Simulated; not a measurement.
**BH3 (triplet): PBE, r2SCAN, PBE0, B3LYP, wB97X-V over vertical spin and charge gaps and displaced geometries, cc-pVDZ**

Aim: run BH3 (triplet) with these functionals over vertical spin and charge gaps and displaced geometries, and hold them against the top wave-function level at the same points.

Computed with an electronic-structure code, Gaussian basis. Level: cc-pVDZ, all electrons in the functionals.

To be run: PBE, r2SCAN, PBE0, B3LYP, wB97X-V, at charge 0, triplet; charge 0, singlet; charge 0, quintet; charge 1, doublet; charge 1, quartet; displaced geometry v1; displaced geometry v2 (not every functional at every point).

29 further runs of the same task are left out: 6 for a known fault of the program, 9 that didn't finish, 14 set aside as unsound or not needed.

## Step 1: What is computed

The geometry is a PBE0/def2-TZVP stationary point (not a proven minimum).

4 atoms, charge 0, spin multiplicity 3.

Atoms are counted from 1 here; the program's logs count them from 0.

Bond lengths: B1–H2 1.281 Å, B1–H3 1.186 Å, B1–H4 1.281 Å. Angles: H2–B1–H3 117.7°, H2–B1–H4 49.8°, H3–B1–H4 117.7°.

No dispersion term is added; wB97X-V holds VV10 nonlocal correlation. B3LYP takes the VWN-RPA correlation.

The geometry shown and the zero of energy belong to the point charge 0, triplet. The yardstick, FCI, and other wave-function levels (R restricted, U unrestricted, valence and pair active spaces) come from earlier runs.

## Step 2: PBE, charge 0, triplet

File in.yaml:

```yaml
crystal:
  periodic: [false, false, false]
  atoms:
    - {symbol: B, position_ang: [-0.114887, 0.000009, 0.089052]}
    - {symbol: H, position_ang: [0.311423, 0.539087, -0.991887]}
    - {symbol: H, position_ang: [0.609492, -0.000048, 1.028622]}
    - {symbol: H, position_ang: [0.311340, -0.539134, -0.991888]}
basis:
  gaussian: {orbitals: cc-pVDZ}
magnetization: {spin_polarized: true, initial_magnetization: 2}
hamiltonian: {xc: {name: PBE}}
output: {orbitals: {seedname: orbitals}}
```

On the command line:

```console
$ dft run in.yaml --threads 1 --pin off --events-out ev --progress --plain --max-ram 2393MiB
```

The log of the run:

```text
Functional definition: PBE
  name "PBE"
  cite "Perdew, Burke & Ernzerhof, Phys. Rev. Lett. 77, 3865 (1996) doi:10.1103/PhysRevLett.77.3865"
  parent pbe
  parameter kappa = 0.804
  parameter beta = 0.06672455060314922
  exchange = pbe_x(kappa = kappa, mu = beta*pi^2/3)
  correlation = pbe_c(beta = beta)
328 factors; their error is unknown
mean field evaluation 1: about -717.5717 eV, gradient 1.2e1 eV
mean field evaluation 2: about -717.8824 eV, gradient 1.1e1 eV
mean field evaluation 4: about -718.8013 eV, gradient 2.1e-1 eV
mean field evaluation 8: about -718.7853 eV, gradient 2.0e-3 eV
mean field -718.78527537 eV, -26.4148716596 hartree, gradient 1.4e-5 eV, S^2 2.002884; 0 other end points of the search recorded, 0 dependent functions left out
reference -718.78530335 eV, -26.4148726880 hartree; 5, 3 occupied and 24, 26 virtual orbitals, 328 factors
Total energy: -718.78530335 eV, -26.4148726880 hartree
```

Run time: 0.45 s. Hardware: 1 thread of Intel Xeon Platinum 8259CL at 2.50GHz, shared host.

From the report: ⟨S²⟩ of the determinant 2.003 (pure triplet: 2.00).

## Step 3: PBE, charge 0, singlet

in.yaml: that of step 2 with these lines changed.

```diff
@@ -9,3 +9,3 @@
   gaussian: {orbitals: cc-pVDZ}
-magnetization: {spin_polarized: true, initial_magnetization: 2}
+magnetization: {spin_polarized: true, initial_magnetization: 0}
 hamiltonian: {xc: {name: PBE}}
```

Launched as before.

The log of the run, shortened:

```text
Functional definition: PBE
  name "PBE"
  cite "Perdew, Burke & Ernzerhof, Phys. Rev. Lett. 77, 3865 (1996) doi:10.1103/PhysRevLett.77.3865"
  parent pbe
[...]
328 factors; their error is unknown
[...]
mean field -718.64380260 eV, -26.4096726312 hartree, gradient 1.8e-5 eV, S^2 0.745830; 7 other end points of the search recorded, 0 dependent functions left out
reference -718.64382841 eV, -26.4096735797 hartree; 4, 4 occupied and 25, 25 virtual orbitals, 328 factors
Total energy: -718.64382841 eV, -26.4096735797 hartree
```

Wall time 2.1 s (1 thread of Intel Xeon Platinum 8259CL at 2.50GHz, shared host).

From the report: ⟨S²⟩ of the determinant 0.746 (pure singlet: 0.00). The determinant is far from a pure spin state, so its energy mixes those of several spin states (harmless only where they are near-degenerate, as at dissociation).

From charge 0, triplet: +0.141 eV.

## Step 4: PBE, charge 0, quintet

in.yaml: that of step 3 with these lines changed.

```diff
@@ -9,3 +9,3 @@
   gaussian: {orbitals: cc-pVDZ}
-magnetization: {spin_polarized: true, initial_magnetization: 0}
+magnetization: {spin_polarized: true, initial_magnetization: 4}
 hamiltonian: {xc: {name: PBE}}
```

Same command.

The log of the run, shortened:

```text
Functional definition: PBE
  name "PBE"
  cite "Perdew, Burke & Ernzerhof, Phys. Rev. Lett. 77, 3865 (1996) doi:10.1103/PhysRevLett.77.3865"
  parent pbe
[...]
328 factors; their error is unknown
[...]
a density is far from that of the atoms, so the factors are made again for it
288 factors; integrals over basis functions are off by at most 1.1e-3 eV
mean field -708.56865375 eV, -26.0394177403 hartree, gradient 2.6e-5 eV, S^2 6.000726; 0 other end points of the search recorded, 0 dependent functions left out
reference -708.56868328 eV, -26.0394188255 hartree; 6, 2 occupied and 23, 27 virtual orbitals, 288 factors
Total energy: -708.56868328 eV, -26.0394188255 hartree
```

It took 1.4 s on 1 thread of Intel Xeon Platinum 8259CL at 2.50GHz, shared host.

From the report: ⟨S²⟩ of the determinant 6.001 (pure quintet: 6.00).

From charge 0, triplet: +10.217 eV.

## Step 5: PBE, charge 1, doublet

in.yaml: that of step 4 with these lines changed.

```diff
@@ -9,3 +9,4 @@
   gaussian: {orbitals: cc-pVDZ}
-magnetization: {spin_polarized: true, initial_magnetization: 4}
+total_charge: 1
+magnetization: {spin_polarized: true, initial_magnetization: 1}
 hamiltonian: {xc: {name: PBE}}
```

The command is unchanged.

The log of the run, shortened:

```text
Functional definition: PBE
  name "PBE"
  cite "Perdew, Burke & Ernzerhof, Phys. Rev. Lett. 77, 3865 (1996) doi:10.1103/PhysRevLett.77.3865"
  parent pbe
[...]
328 factors; their error is unknown
[...]
mean field -709.33627139 eV, -26.0676271682 hartree, gradient 3.6e-5 eV, S^2 0.755789; 5 other end points of the search recorded, 0 dependent functions left out
reference -709.33629894 eV, -26.0676281805 hartree; 4, 3 occupied and 25, 26 virtual orbitals, 328 factors
Total energy: -709.33629894 eV, -26.0676281805 hartree
```

It took 0.93 s on 1 thread of Intel Xeon Platinum 8259CL at 2.50GHz, shared host.

From the report: ⟨S²⟩ of the determinant 0.756 (pure doublet: 0.75).

From charge 0, triplet: +9.449 eV.

## Step 6: PBE, charge 1, quartet

in.yaml: that of step 5 with these lines changed.

```diff
@@ -10,3 +10,3 @@
 total_charge: 1
-magnetization: {spin_polarized: true, initial_magnetization: 1}
+magnetization: {spin_polarized: true, initial_magnetization: 3}
 hamiltonian: {xc: {name: PBE}}
```

The command is unchanged.

The log of the run, shortened:

```text
Functional definition: PBE
  name "PBE"
  cite "Perdew, Burke & Ernzerhof, Phys. Rev. Lett. 77, 3865 (1996) doi:10.1103/PhysRevLett.77.3865"
  parent pbe
[...]
328 factors; their error is unknown
[...]
mean field -705.01435785 eV, -25.9087997749 hartree, gradient 1.1e-5 eV, S^2 3.750818; 0 other end points of the search recorded, 0 dependent functions left out
reference -705.01438894 eV, -25.9088009178 hartree; 5, 2 occupied and 24, 27 virtual orbitals, 328 factors
Total energy: -705.01438894 eV, -25.9088009178 hartree
```

It took 0.48 s on 1 thread of Intel Xeon Platinum 8259CL at 2.50GHz, shared host.

From the report: ⟨S²⟩ of the determinant 3.751 (pure quartet: 3.75).

From charge 0, triplet: +13.771 eV.

## Step 7: PBE, displaced geometry v1

File in.yaml:

```yaml
crystal:
  periodic: [false, false, false]
  atoms:
    - {symbol: B, position_ang: [-0.114206, -0.000529, 0.095527]}
    - {symbol: H, position_ang: [0.311271, 0.522407, -0.996565]}
    - {symbol: H, position_ang: [0.657304, 0.042583, 0.981331]}
    - {symbol: H, position_ang: [0.256375, -0.559318, -1.009377]}
basis:
  gaussian: {orbitals: cc-pVDZ}
magnetization: {spin_polarized: true, initial_magnetization: 2}
hamiltonian: {xc: {name: PBE}}
output: {orbitals: {seedname: orbitals}}
```

The command is unchanged.

The log of the run, shortened:

```text
Functional definition: PBE
  name "PBE"
  cite "Perdew, Burke & Ernzerhof, Phys. Rev. Lett. 77, 3865 (1996) doi:10.1103/PhysRevLett.77.3865"
  parent pbe
[...]
328 factors; their error is unknown
[...]
mean field -718.77779866 eV, -26.4145968955 hartree, gradient 5.8e-6 eV, S^2 2.002790; 0 other end points of the search recorded, 0 dependent functions left out
reference -718.77782655 eV, -26.4145979208 hartree; 5, 3 occupied and 24, 26 virtual orbitals, 328 factors
Total energy: -718.77782655 eV, -26.4145979208 hartree
```

It took 0.45 s on 1 thread of Intel Xeon Platinum 8259CL at 2.50GHz, shared host.

From the report: ⟨S²⟩ of the determinant 2.003 (pure triplet: 2.00).

From charge 0, triplet: +0.007 eV.

## Step 8: PBE, displaced geometry v2

File in.yaml:

```yaml
crystal:
  periodic: [false, false, false]
  atoms:
    - {symbol: B, position_ang: [-0.096070, 0.006930, 0.086383]}
    - {symbol: H, position_ang: [0.165366, 0.554382, -0.982963]}
    - {symbol: H, position_ang: [0.540055, -0.017176, 1.029366]}
    - {symbol: H, position_ang: [0.325012, -0.611533, -0.972930]}
basis:
  gaussian: {orbitals: cc-pVDZ}
magnetization: {spin_polarized: true, initial_magnetization: 2}
hamiltonian: {xc: {name: PBE}}
output: {orbitals: {seedname: orbitals}}
```

The command is unchanged.

The log of the run, shortened:

```text
Functional definition: PBE
  name "PBE"
  cite "Perdew, Burke & Ernzerhof, Phys. Rev. Lett. 77, 3865 (1996) doi:10.1103/PhysRevLett.77.3865"
  parent pbe
[...]
328 factors; their error is unknown
[...]
mean field -718.68247273 eV, -26.4110937322 hartree, gradient 4.6e-6 eV, S^2 2.003161; 0 other end points of the search recorded, 0 dependent functions left out
reference -718.68249965 eV, -26.4110947215 hartree; 5, 3 occupied and 24, 26 virtual orbitals, 328 factors
Total energy: -718.68249965 eV, -26.4110947215 hartree
```

Wall time 0.45 s (1 thread of Intel Xeon Platinum 8259CL at 2.50GHz, shared host).

From the report: ⟨S²⟩ of the determinant 2.003 (pure triplet: 2.00).

From charge 0, triplet: +0.103 eV.

## Step 9: r2SCAN, charge 0, triplet

File in.yaml:

```yaml
crystal:
  periodic: [false, false, false]
  atoms:
    - {symbol: B, position_ang: [-0.114887, 0.000009, 0.089052]}
    - {symbol: H, position_ang: [0.311423, 0.539087, -0.991887]}
    - {symbol: H, position_ang: [0.609492, -0.000048, 1.028622]}
    - {symbol: H, position_ang: [0.311340, -0.539134, -0.991888]}
basis:
  gaussian: {orbitals: cc-pVDZ}
magnetization: {spin_polarized: true, initial_magnetization: 2}
hamiltonian: {xc: {name: r2SCAN}}
```

Launched as before.

The log of the run, shortened:

```text
Functional definition: r2SCAN
  name "r2SCAN"
  cite "Furness, Kaplan, Ning, Perdew & Sun, J. Phys. Chem. Lett. 11, 8208 (2020) doi:10.1021/acs.jpclett.0c02405"
  cite "Furness, Kaplan, Ning, Perdew & Sun, J. Phys. Chem. Lett. 11, 9248 (2020) doi:10.1021/acs.jpclett.0c03077"
  parent r2scan
[...]
328 factors; their error is unknown
[...]
mean field -719.78979835 eV, -26.4517871983 hartree, gradient 2.1e-5 eV, S^2 2.004947; 0 other end points of the search recorded, 0 dependent functions left out
reference -719.78980736 eV, -26.4517875293 hartree; 5, 3 occupied and 24, 26 virtual orbitals, 328 factors
Total energy: -719.78980736 eV, -26.4517875293 hartree
```

It took 0.9 s on 1 thread of Intel Xeon Platinum 8259CL at 2.50GHz, shared host.

From the report: ⟨S²⟩ of the determinant 2.005 (pure triplet: 2.00).

## Step 10: r2SCAN, charge 0, singlet

in.yaml: that of step 9 with these lines changed.

```diff
@@ -9,3 +9,4 @@
   gaussian: {orbitals: cc-pVDZ}
-magnetization: {spin_polarized: true, initial_magnetization: 2}
+magnetization: {spin_polarized: true, initial_magnetization: 0}
 hamiltonian: {xc: {name: r2SCAN}}
+output: {forces: true}
```

Same command.

The log of the run:

```text
Functional definition: r2SCAN
  name "r2SCAN"
  cite "Furness, Kaplan, Ning, Perdew & Sun, J. Phys. Chem. Lett. 11, 8208 (2020) doi:10.1021/acs.jpclett.0c02405"
  cite "Furness, Kaplan, Ning, Perdew & Sun, J. Phys. Chem. Lett. 11, 9248 (2020) doi:10.1021/acs.jpclett.0c03077"
  parent r2scan
  parameter k0 = 0.174
  parameter k1 = 0.065
  parameter a1 = 4.9479
  exchange = r2scan_x(k0 = k0, k1 = k1, a1 = a1)
  correlation = r2scan_c
328 factors; their error is unknown
mean field evaluation 1: about -718.0575 eV, gradient 1.1e1 eV
mean field evaluation 2: about -718.7238 eV, gradient 6.7e0 eV
mean field evaluation 4: about -719.0895 eV, gradient 2.7e-1 eV
mean field evaluation 8: about -719.0683 eV, gradient 3.2e-3 eV
mean field evaluation 16: about -719.5762 eV, gradient 1.4e0 eV
mean field evaluation 32: about -719.0683 eV, gradient 6.4e-5 eV
mean field evaluation 64: about -719.4620 eV, gradient 6.2e-1 eV
mean field -719.59226566 eV, -26.4445280057 hartree, gradient 1.1e-5 eV, S^2 0.806487; 5 other end points of the search recorded, 0 dependent functions left out
the calculation of the forces begins
reference -719.59227422 eV, -26.4445283203 hartree; 4, 4 occupied and 25, 25 virtual orbitals, 328 factors
Total energy: -719.59227422 eV, -26.4445283203 hartree
Atom 0 at    -0.114887     0.000009     0.089052 Å, force     1.666085    -0.000127    -1.667043 eV/Å
Atom 1 at     0.311423     0.539087    -0.991887 Å, force    -0.611737     1.547984     0.503928 eV/Å
Atom 2 at     0.609492    -0.000048     1.028622 Å, force    -0.442373     0.000033     0.659188 eV/Å
Atom 3 at     0.311340    -0.539134    -0.991888 Å, force    -0.611975    -1.547890     0.503926 eV/Å
Dipole moment:     0.023023    -0.000002    -0.179600 e Å
```

Run time: 3.8 s. Hardware: 1 thread of Intel Xeon Platinum 8259CL at 2.50GHz, shared host.

From the report: ⟨S²⟩ of the determinant 0.806 (pure singlet: 0.00). The determinant is far from a pure spin state, so its energy mixes those of several spin states (harmless only where they are near-degenerate, as at dissociation).

From charge 0, triplet: +0.198 eV.

## Step 11: r2SCAN, charge 0, quintet

in.yaml: that of step 10 with these lines changed.

```diff
@@ -9,3 +9,3 @@
   gaussian: {orbitals: cc-pVDZ}
-magnetization: {spin_polarized: true, initial_magnetization: 0}
+magnetization: {spin_polarized: true, initial_magnetization: 4}
 hamiltonian: {xc: {name: r2SCAN}}
```

Launched as before.

The log of the run:

```text
Functional definition: r2SCAN
  name "r2SCAN"
  cite "Furness, Kaplan, Ning, Perdew & Sun, J. Phys. Chem. Lett. 11, 8208 (2020) doi:10.1021/acs.jpclett.0c02405"
  cite "Furness, Kaplan, Ning, Perdew & Sun, J. Phys. Chem. Lett. 11, 9248 (2020) doi:10.1021/acs.jpclett.0c03077"
  parent r2scan
  parameter k0 = 0.174
  parameter k1 = 0.065
  parameter a1 = 4.9479
  exchange = r2scan_x(k0 = k0, k1 = k1, a1 = a1)
  correlation = r2scan_c
328 factors; their error is unknown
mean field evaluation 1: about -708.5479 eV, gradient 1.0e1 eV
mean field evaluation 2: about -707.8560 eV, gradient 1.3e1 eV
mean field evaluation 4: about -709.5370 eV, gradient 6.9e-1 eV
mean field evaluation 8: about -709.5355 eV, gradient 3.2e-2 eV
mean field evaluation 16: about -709.5355 eV, gradient 2.3e-5 eV
mean field evaluation 32: about -709.2601 eV, gradient 3.3e-1 eV
a density is far from that of the atoms, so the factors are made again for it
288 factors; integrals over basis functions are off by at most 1.1e-3 eV
mean field -709.53550220 eV, -26.0749487653 hartree, gradient 1.7e-5 eV, S^2 6.001546; 0 other end points of the search recorded, 0 dependent functions left out
the calculation of the forces begins
reference -709.53551192 eV, -26.0749491226 hartree; 6, 2 occupied and 23, 27 virtual orbitals, 288 factors
Total energy: -709.53551192 eV, -26.0749491226 hartree
Atom 0 at    -0.114887     0.000009     0.089052 Å, force    -5.460794     0.000423    -1.468079 eV/Å
Atom 1 at     0.311423     0.539087    -0.991887 Å, force     0.655332     0.733299    -2.380613 eV/Å
Atom 2 at     0.609492    -0.000048     1.028622 Å, force     4.150243    -0.000325     6.229306 eV/Å
Atom 3 at     0.311340    -0.539134    -0.991888 Å, force     0.655219    -0.733397    -2.380614 eV/Å
Dipole moment:     0.175747    -0.000014     0.142046 e Å
```

Wall time 3.2 s (1 thread of Intel Xeon Platinum 8259CL at 2.50GHz, shared host).

From the report: ⟨S²⟩ of the determinant 6.002 (pure quintet: 6.00).

From charge 0, triplet: +10.254 eV.

## Step 12: r2SCAN, charge 1, doublet

in.yaml: that of step 11 with these lines changed.

```diff
@@ -9,3 +9,4 @@
   gaussian: {orbitals: cc-pVDZ}
-magnetization: {spin_polarized: true, initial_magnetization: 4}
+total_charge: 1
+magnetization: {spin_polarized: true, initial_magnetization: 1}
 hamiltonian: {xc: {name: r2SCAN}}
```

Same command.

The log of the run:

```text
Functional definition: r2SCAN
  name "r2SCAN"
  cite "Furness, Kaplan, Ning, Perdew & Sun, J. Phys. Chem. Lett. 11, 8208 (2020) doi:10.1021/acs.jpclett.0c02405"
  cite "Furness, Kaplan, Ning, Perdew & Sun, J. Phys. Chem. Lett. 11, 9248 (2020) doi:10.1021/acs.jpclett.0c03077"
  parent r2scan
  parameter k0 = 0.174
  parameter k1 = 0.065
  parameter a1 = 4.9479
  exchange = r2scan_x(k0 = k0, k1 = k1, a1 = a1)
  correlation = r2scan_c
328 factors; their error is unknown
mean field evaluation 1: about -709.2369 eV, gradient 1.1e1 eV
mean field evaluation 2: about -710.0437 eV, gradient 4.9e0 eV
mean field evaluation 4: about -710.2472 eV, gradient 1.8e-1 eV
mean field evaluation 8: about -710.2294 eV, gradient 2.8e-2 eV
mean field evaluation 16: about -710.2295 eV, gradient 1.9e-5 eV
mean field -710.22946105 eV, -26.1004512828 hartree, gradient 1.9e-5 eV, S^2 0.763393; 1 other end points of the search recorded, 0 dependent functions left out
the calculation of the forces begins
reference -710.22946991 eV, -26.1004516082 hartree; 4, 3 occupied and 25, 26 virtual orbitals, 328 factors
Total energy: -710.22946991 eV, -26.1004516082 hartree
Atom 0 at    -0.114887     0.000009     0.089052 Å, force     2.723827    -0.000210    -0.595134 eV/Å
Atom 1 at     0.311423     0.539087    -0.991887 Å, force    -0.783520     0.696482    -0.295374 eV/Å
Atom 2 at     0.609492    -0.000048     1.028622 Å, force    -1.156679     0.000088     1.185883 eV/Å
Atom 3 at     0.311340    -0.539134    -0.991888 Å, force    -0.783628    -0.696361    -0.295375 eV/Å
Dipole moment:    -0.170493     0.000013    -0.248085 e Å
```

It took 1.2 s on 1 thread of Intel Xeon Platinum 8259CL at 2.50GHz, shared host.

From the report: ⟨S²⟩ of the determinant 0.763 (pure doublet: 0.75).

From charge 0, triplet: +9.560 eV.

## Step 13: r2SCAN, charge 1, quartet

in.yaml: that of step 12 with these lines changed.

```diff
@@ -10,3 +10,3 @@
 total_charge: 1
-magnetization: {spin_polarized: true, initial_magnetization: 1}
+magnetization: {spin_polarized: true, initial_magnetization: 3}
 hamiltonian: {xc: {name: r2SCAN}}
```

Same command.

The log of the run:

```text
Functional definition: r2SCAN
  name "r2SCAN"
  cite "Furness, Kaplan, Ning, Perdew & Sun, J. Phys. Chem. Lett. 11, 8208 (2020) doi:10.1021/acs.jpclett.0c02405"
  cite "Furness, Kaplan, Ning, Perdew & Sun, J. Phys. Chem. Lett. 11, 9248 (2020) doi:10.1021/acs.jpclett.0c03077"
  parent r2scan
  parameter k0 = 0.174
  parameter k1 = 0.065
  parameter a1 = 4.9479
  exchange = r2scan_x(k0 = k0, k1 = k1, a1 = a1)
  correlation = r2scan_c
328 factors; their error is unknown
mean field evaluation 1: about -705.0553 eV, gradient 1.1e1 eV
mean field evaluation 2: about -705.8570 eV, gradient 5.1e0 eV
mean field evaluation 4: about -706.0772 eV, gradient 1.8e-1 eV
mean field evaluation 8: about -706.0607 eV, gradient 6.8e-2 eV
mean field -706.06073508 eV, -25.9472534290 hartree, gradient 1.5e-5 eV, S^2 3.751335; 0 other end points of the search recorded, 0 dependent functions left out
the calculation of the forces begins
reference -706.06074478 eV, -25.9472537855 hartree; 5, 2 occupied and 24, 27 virtual orbitals, 328 factors
Total energy: -706.06074478 eV, -25.9472537855 hartree
Atom 0 at    -0.114887     0.000009     0.089052 Å, force    -5.205366     0.000405    -4.035406 eV/Å
Atom 1 at     0.311423     0.539087    -0.991887 Å, force     0.544023     1.269196     0.386382 eV/Å
Atom 2 at     0.609492    -0.000048     1.028622 Å, force     4.117516    -0.000320     3.262644 eV/Å
Atom 3 at     0.311340    -0.539134    -0.991888 Å, force     0.543827    -1.269281     0.386380 eV/Å
Dipole moment:     0.366152    -0.000028     0.057574 e Å
```

Wall time 1 s (1 thread of Intel Xeon Platinum 8259CL at 2.50GHz, shared host).

From the report: ⟨S²⟩ of the determinant 3.751 (pure quartet: 3.75).

From charge 0, triplet: +13.729 eV.

## Step 14: r2SCAN, displaced geometry v1

File in.yaml:

```yaml
crystal:
  periodic: [false, false, false]
  atoms:
    - {symbol: B, position_ang: [-0.114206, -0.000529, 0.095527]}
    - {symbol: H, position_ang: [0.311271, 0.522407, -0.996565]}
    - {symbol: H, position_ang: [0.657304, 0.042583, 0.981331]}
    - {symbol: H, position_ang: [0.256375, -0.559318, -1.009377]}
basis:
  gaussian: {orbitals: cc-pVDZ}
magnetization: {spin_polarized: true, initial_magnetization: 2}
hamiltonian: {xc: {name: r2SCAN}}
```

The command is unchanged.

The log of the run, shortened:

```text
Functional definition: r2SCAN
  name "r2SCAN"
  cite "Furness, Kaplan, Ning, Perdew & Sun, J. Phys. Chem. Lett. 11, 8208 (2020) doi:10.1021/acs.jpclett.0c02405"
  cite "Furness, Kaplan, Ning, Perdew & Sun, J. Phys. Chem. Lett. 11, 9248 (2020) doi:10.1021/acs.jpclett.0c03077"
  parent r2scan
[...]
328 factors; their error is unknown
[...]
mean field -719.78371084 eV, -26.4515634866 hartree, gradient 5.6e-5 eV, S^2 2.004750; 0 other end points of the search recorded, 0 dependent functions left out
reference -719.78371986 eV, -26.4515638178 hartree; 5, 3 occupied and 24, 26 virtual orbitals, 328 factors
Total energy: -719.78371986 eV, -26.4515638178 hartree
```

Run time: 0.89 s. Hardware: 1 thread of Intel Xeon Platinum 8259CL at 2.50GHz, shared host.

From the report: ⟨S²⟩ of the determinant 2.005 (pure triplet: 2.00).

From charge 0, triplet: +0.006 eV.

(Continued in part 2 of 3.)
